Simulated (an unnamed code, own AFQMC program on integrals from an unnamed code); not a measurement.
# CH2Al (doublet): AFQMC on the coupled-cluster ladder at scale of all distances = 2.399, cc-pVDZ, part 2 of 2

unnamed code, Gaussian basis, and an in-house AFQMC program on its integrals; all values are calculated; cc-pVDZ, frozen cores. Earlier steps stand in the parts before.

## 8. CCSD(T) on UHF

in.yaml

```yaml
crystal:
  periodic: [false, false, false]
  atoms:
    - {symbol: Al, position_ang: [0.000000, 0.000000, 1.691196]}
    - {symbol: C, position_ang: [0.000000, 0.000000, -3.036544]}
    - {symbol: H, position_ang: [0.000000, -2.149811, -4.543951]}
    - {symbol: H, position_ang: [0.000000, 2.149811, -4.543951]}
basis:
  gaussian: {orbitals: cc-pVDZ}
magnetization: {spin_polarized: true, initial_magnetization: 1}
correlation: {method: ccsd_t, electrons: outside_noble_gas, hamiltonian_folder: ham}
```

On the command line:

```sh
dft run in.yaml --threads 1 --pin off --events-out ev --progress --plain --max-ram 1382MiB
```

What it wrote, shortened:

```text
Functional definition: HF
  name "HF"
  cite "Fock, Z. Phys. 61, 126 (1930) doi:10.1007/BF01340294"
  parent pbe
[...]
403 factors; integrals over basis functions are off by at most 4.1e-4 eV
[...]
mean field -7634.42740727 eV, -280.5600324166 hartree, gradient 1.3e-6 eV, S^2 2.688276; 90 other end points of the search recorded, 0 dependent functions left out
determinant -7634.42740727 eV, -280.5600324166 hartree, with singles and doubles -7637.79065284 eV, -280.6836294113 hartree
determinant -7634.42606636 eV, -280.5599831390 hartree, with singles and doubles -7637.78902979 eV, -280.6835697653 hartree
determinant -7634.42024081 eV, -280.5597690538 hartree, with singles and doubles -7637.78346990 eV, -280.6833654431 hartree
determinant -7634.42021504 eV, -280.5597681070 hartree, with singles and doubles -7637.75396380 eV, -280.6822811141 hartree
[...]
determinant -7633.77115556 eV, -280.5359156109 hartree, with singles and doubles -7637.35058725 eV, -280.6674572994 hartree
determinant -7633.76992537 eV, -280.5358704022 hartree, with singles and doubles -7637.34968436 eV, -280.6674241187 hartree
determinant -7631.26708969 eV, -280.4438928877 hartree, with singles and doubles -7637.46574705 eV, -280.6716893438 hartree
6 core orbitals not correlated: weight in the atoms' cores, before any rotation towards them, 1.000 or more for the frozen orbitals, at most 0.000 for the correlated occupied ones
reference -7634.42740727 eV, -280.5600324166 hartree; 5, 4 occupied and 31, 32 virtual orbitals, 403 factors
second order -2.30049594 eV of doubles, -0.00000000 eV of singles
cycle   1  -3.39244170 eV  change    3.3e-6 eV  update   4.4e-6
[...]
cycle   5  -3.39242634 eV  change    1.1e-6 eV  update   2.1e-6
perturbative correction -0.06970233 eV, -0.0025615135 hartree
Total energy: -7637.88953595 eV, -280.6872632988 hartree
```

It took 61 s on 1 thread of Intel Xeon Platinum 8259CL at 2.50GHz (Skylake/Cascade Lake), shared host.

From the report: ⟨S²⟩ of the determinant 2.688 (pure doublet: 0.75); correlation -3.4621 eV; T1 0.022; largest double amplitude 0.10. The determinant is far from a pure spin state, so its energy mixes those of several spin states (harmless only where they are near-degenerate, as at dissociation).

This run also writes the integrals to the folder ham.

## 9. CCSDT(Q) on UHF

Changes to in.yaml since step 8:

```diff
@@ -10,2 +10,2 @@
 magnetization: {spin_polarized: true, initial_magnetization: 1}
-correlation: {method: ccsd_t, electrons: outside_noble_gas, hamiltonian_folder: ham}
+correlation: {method: ccsdt_q, electrons: outside_noble_gas}
```

The command is unchanged.

What it wrote, shortened:

```text
Functional definition: HF
  name "HF"
  cite "Fock, Z. Phys. 61, 126 (1930) doi:10.1007/BF01340294"
  parent pbe
[...]
714 factors; integrals over basis functions are off by at most 1.5e-7 eV
[...]
mean field -7634.42745791 eV, -280.5600342773 hartree, gradient 1.3e-6 eV, S^2 2.688278; 87 other end points of the search recorded, 0 dependent functions left out
determinant -7634.42745791 eV, -280.5600342773 hartree, with singles and doubles -7637.79071233 eV, -280.6836315976 hartree
determinant -7634.42609671 eV, -280.5599842542 hartree, with singles and doubles -7637.78906819 eV, -280.6835711768 hartree
determinant -7634.42028880 eV, -280.5597708173 hartree, with singles and doubles -7637.78352660 eV, -280.6833675268 hartree
determinant -7634.42025465 eV, -280.5597695624 hartree, with singles and doubles -7637.75401532 eV, -280.6822830075 hartree
[...]
determinant -7633.77119664 eV, -280.5359171206 hartree, with singles and doubles -7637.35063018 eV, -280.6674588768 hartree
determinant -7633.76996835 eV, -280.5358719816 hartree, with singles and doubles -7637.34973364 eV, -280.6674259298 hartree
determinant -7631.26710154 eV, -280.4438933231 hartree, with singles and doubles -7637.46579251 eV, -280.6716910145 hartree
6 core orbitals not correlated: weight in the atoms' cores, before any rotation towards them, 1.000 or more for the frozen orbitals, at most 0.000 for the correlated occupied ones
reference -7634.42745791 eV, -280.5600342773 hartree; 5, 4 occupied and 31, 32 virtual orbitals, 714 factors
second order -2.30051644 eV of doubles, -0.00000000 eV of singles
cycle   1  -2.96848381 eV  change   -6.7e-1 eV  update   8.1e-2
[...]
cycle  14  -3.58501239 eV  change   -1.5e-7 eV  update   2.4e-7
perturbative correction -0.01115776 eV, -0.0004100402 hartree
Total energy: -7638.02362806 eV, -280.6921910928 hartree
```

Run time: 2.1 min. Hardware: 1 thread of Intel Xeon Platinum 8259CL at 2.50GHz (Skylake/Cascade Lake), shared host; peak memory 0.28 GiB.

From the report: ⟨S²⟩ of the determinant 2.688 (pure doublet: 0.75); correlation -3.5962 eV; T1 0.053; largest double amplitude 0.32. The determinant is far from a pure spin state, so its energy mixes those of several spin states (harmless only where they are near-degenerate, as at dissociation).

## 10. Phaseless AFQMC, CISD trial on UHF

It reads the integrals that the CCSD(T) run on this determinant wrote.

On the command line:

```sh
afqmc ham --method phaseless --trial cisd --walkers 60 --populations 1 --least-time 40 --time-step 0.005 --steps-per-block 50 --equilibration-blocks 40 --max-blocks 300 --target-error 0.00072 --factor-cut 1e-05 --start spin_pure --seed 7288 --release-times 0.24,0.51,0.99,1.62,2.4 --release-step 0.03 --release-every 4 --taylor-order 6
```

What it wrote:

```text
orbitals 36  electrons 5 4  factors 203 of 403
reference energy -280.56003242 Eh
CCSD correlation -0.12466899 Eh in 28 cycles, weight of the determinant in the CISD state 0.8590
energy of the start -280.661518 Eh
 block  time / (1/Eh)  mean weight  energy / Eh
     1     0.250  0.9996  -280.670660
     2     0.500  1.0014  -280.675149
     3     0.750  1.0000  -280.681060
     4     1.000  1.0000  -280.687609
     5     1.250  1.0001  -280.689897
     6     1.500  1.0004  -280.693643
     7     1.750  1.0009  -280.693082
     8     2.000  0.9992  -280.690119
     9     2.250  0.9996  -280.693201
    10     2.500  0.9997  -280.693360
    11     2.750  1.0000  -280.692668
    16     4.000  1.0001  -280.696392
    21     5.250  1.0010  -280.689446
    26     6.500  0.9996  -280.694432
    31     7.750  0.9996  -280.692262
    36     9.000  1.0010  -280.694046
    41    10.250  1.0012  -280.703643
    46    11.500  1.0001  -280.694531
    51    12.750  1.0011  -280.694016
    56    14.000  1.0001  -280.687886
    61    15.250  1.0017  -280.697281
    66    16.500  0.9994  -280.692144
    71    17.750  1.0000  -280.694238
    76    19.000  1.0002  -280.691476
    81    20.250  1.0000  -280.691353
    86    21.500  0.9996  -280.691087
    91    22.750  1.0012  -280.688855
    96    24.000  1.0020  -280.690844
   101    25.250  1.0000  -280.698638
   106    26.500  1.0028  -280.692802
   111    27.750  0.9983  -280.695339
   116    29.000  1.0018  -280.695094
   121    30.250  1.0000  -280.691175
   126    31.500  1.0003  -280.693311
   131    32.750  0.9983  -280.689914
   136    34.000  0.9988  -280.692563
   141    35.250  0.9995  -280.690424
   146    36.500  1.0018  -280.691379
   151    37.750  0.9986  -280.695928
   156    39.000  1.0011  -280.699147
   161    40.250  1.0021  -280.688100
   166    41.500  0.9988  -280.688039
   171    42.750  0.9997  -280.689992
   176    44.000  0.9983  -280.695928
   181    45.250  1.0017  -280.692617
   186    46.500  0.9991  -280.695131
   191    47.750  0.9938  -280.698797
   196    49.000  1.0005  -280.691755
blocks merged  error / Eh  count
     1  0.000396  160
     2  0.000476  80
     4  0.000569  40
     8  0.000612  20
    16  0.000583  10
released: time / (1/Eh)  energy / Eh  error  mean overlap
  0.24  -280.693208  0.000614  1.0014
  0.51  -280.694446  0.000704  0.9939
  0.99  -280.694611  0.000870  0.9830
  1.62  -280.693832  0.000993  1.0255
  2.40  -280.691892  0.001232  1.0873
energy -280.693384 +/- 0.000612 Eh
```

Energy -7638.0561 ± 0.0167 eV. Caveats: constraint bias not in the error.

## 11. Phaseless AFQMC, single-determinant trial on UHF

It reads the integrals that the CCSD(T) run on this determinant wrote.

On the command line:

```sh
afqmc ham --method phaseless --trial hf --walkers 120 --populations 1 --least-time 40 --time-step 0.005 --steps-per-block 20 --equilibration-blocks 160 --max-blocks 600 --target-error 0.00216 --factor-cut 1e-05 --start spin_pure --seed 4215 --taylor-order 6
```

What it wrote:

```text
orbitals 36  electrons 5 4  factors 203 of 403
reference energy -280.56003242 Eh
CCSD correlation -0.12466899 Eh in 28 cycles, weight of the determinant in the CISD state 0.8590
energy of the start -280.568836 Eh
 block  time / (1/Eh)  mean weight  energy / Eh
     1     0.100  1.0001  -280.587167
     2     0.200  1.0008  -280.602826
     3     0.300  0.9994  -280.612283
     4     0.400  0.9992  -280.625280
     5     0.500  1.0018  -280.635135
     6     0.600  1.0018  -280.641825
     7     0.700  0.9996  -280.647876
     8     0.800  1.0002  -280.655077
     9     0.900  1.0005  -280.665492
    10     1.000  0.9997  -280.671252
    15     1.500  1.0004  -280.677347
    29     2.900  1.0006  -280.694849
    43     4.300  1.0006  -280.706200
    57     5.700  0.9998  -280.689730
    71     7.100  0.9991  -280.700149
    85     8.500  1.0000  -280.691674
    99     9.900  1.0011  -280.694660
   113    11.300  1.0000  -280.684908
   127    12.700  0.9998  -280.694708
   141    14.100  1.0014  -280.683162
   155    15.500  1.0012  -280.676582
   169    16.900  0.9991  -280.684885
   183    18.300  1.0002  -280.690895
   197    19.700  1.0003  -280.675158
   211    21.100  0.9989  -280.677100
   225    22.500  0.9994  -280.683622
   239    23.900  0.9995  -280.680358
   253    25.300  0.9995  -280.669521
   267    26.700  0.9996  -280.701572
   281    28.100  1.0004  -280.676622
   295    29.500  0.9998  -280.695452
   309    30.900  1.0005  -280.669243
   323    32.300  0.9997  -280.703141
   337    33.700  0.9991  -280.697950
   351    35.100  1.0015  -280.702702
   365    36.500  0.9974  -280.701876
   379    37.900  0.9978  -280.701816
   393    39.300  1.0010  -280.694791
   407    40.700  1.0014  -280.698636
   421    42.100  0.9987  -280.659357
   435    43.500  1.0004  -280.679438
   449    44.900  1.0015  -280.689895
   463    46.300  1.0015  -280.691962
   477    47.700  1.0001  -280.670940
   491    49.100  1.0001  -280.682944
   505    50.500  0.9991  -280.697067
   519    51.900  1.0012  -280.697025
   533    53.300  0.9999  -280.691014
   547    54.700  1.0022  -280.672796
blocks merged  error / Eh  count
     1  0.000547  400
     2  0.000730  200
     4  0.000973  100
     8  0.001255  50
    16  0.001624  25
    32  0.002088  12
energy -280.687420 +/- 0.001624 Eh
```

Energy -7637.8938 ± 0.0442 eV. The run doesn't count as converged. Caveats: constraint bias not in the error; error not settled. The error still grows with block length (0.0342 to 0.0568 eV), so the bar may be too small.

## 12. All levels side by side

On the UHF determinant, counted from CCSDT(Q) (a yardstick, not exact):

| level | energy (eV) | from CCSDT(Q) (meV) | statistical error (meV) |
| --- | --- | --- | --- |
| HF | -7634.4274 | +3596.2 |  |
| MP2 | -7636.7279 | +1295.7 |  |
| CCSD | -7637.8198 | +203.8 |  |
| CCSD(T) | -7637.8895 | +134.1 |  |
| CCSDT(Q) | -7638.0236 | 0.0 |  |
| Phaseless AFQMC, CISD trial, step 0.005, 60 walkers | -7638.0561 | -32.5 | 16.7 |

The functionals' totals stand on their own zeros and serve differences with other points: PBE -7647.585 eV; r2SCAN -7651.357 eV; PBE0 -7648.137 eV; B3LYP -7653.551 eV; wB97M-V -7651.283 eV; B2PLYP -7648.245 eV.

## 13. What came out

The summary covers parts 1 to 2.

| quantity | value |
| --- | --- |
| CCSD(T) on UHF from CCSDT(Q) | +134.1 meV |
| Phaseless AFQMC, CISD trial on UHF from CCSDT(Q) | -32.5 ± 16.7 meV |

In words: On UHF the phaseless walk with the CISD trial lies -32.5 meV from CCSDT(Q), within three error bars. Error bars are statistical and leave out the constraint, the time step and what remains of the start.
